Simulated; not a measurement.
System: diamond. Method: HSE06 (PAW).

Settings: plane-wave cutoff 460 eV, 12×12×12 k mesh, Fermi–Dirac smearing 0.01 eV, scalar-relativistic PAW data made under PBE.

Pressure at four volumes; x = ln(V/5.581 Å³). One pressure is withheld.

| V (Å³/atom) | x | P (GPa) |
|---|---|---|
| 5.292 | -0.0532 | 26.51 |
| 5.581 | 0.0000 | -0.84 |
| 5.710 | 0.0229 | -11.04 |
| 5.849 | 0.0469 | ? |

Question: Pass a parabola P(x) through the three rows shown, estimate the bulk modulus and its pressure derivative near zero pressure, and predict the withheld pressure.

Answer: Slopes between the rows: (-0.84 − (26.51))/(0.0000 − (-0.0532)) = -514.10 and (-11.04 − (-0.84))/(0.0229 − (0.0000)) = -445.41 GPa. Their difference over the span 0.0761 is c = 68.69/0.0761 = 902.6 GPa, so P(x) = 26.51 + (-514.10)(x − (-0.0532)) + 902.6 (x − (-0.0532))(x − (0.0000)). At the middle row B = −dP/dx = −[-514.10 + 902.6 × 0.0532] = 466.1 GPa, and B′ = dB/dP = 2c/B = 3.9. At x = 0.0469 the parabola gives -20.71 GPa; the run gives -20.94 GPa. The Birch–Murnaghan fit to the energies at all volumes has B0 = 470 GPa and B′ = 3.6.

Measured, for comparison: bulk modulus 455 GPa (0 K value with the zero-point phonon effect removed; as tabulated in Mejia-Rodriguez and Trickey (2018), arXiv:1807.09216). Computed less measured: bulk modulus +3.3 %.
